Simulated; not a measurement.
Consider the following.

InAs (zinc blende, space group No. 216), a = b = c = 6.0873 Å, α = β = γ = 90.00°; the cell used has 2 atoms.

This is the PBEsol-relaxed structure.

Q: All from PBEsol in a plane-wave PAW code, unless another level is named. Predict the electronic character.

A: no gap, with almost no states at the Fermi level (zero-gap or semimetallic).

Q: Next, the formation energy from the elements (no fitted shifts)?

A: -198 meV/atom.

Q: And the HSE06 gap on the PBEsol cell?

A: 0.42 eV (a hybrid on a coarse mesh can open a false gap in a semimetal).

Q: What about the gap with spin–orbit coupling?

A: none (metallic).

Space group F-43m (zinc blende). The cell was relaxed with PBEsol under the symmetry of its start; phonons on a q-mesh show no instability. The measured gap is 0.44 eV (E0, Γ; static lattice; as given in arXiv:2302.06325), which this level misses. The references are the lowest solids computed at this level, not always the standard phases. Scalar-relativistic: spin–orbit coupling is off unless named, which matters more the heavier the elements.

Potentials: the earlier of the program's two PAW sets. The files were generated under PBE; for other functionals the program regenerates the frozen cores, and for LDA and PBEsol the local potential too.
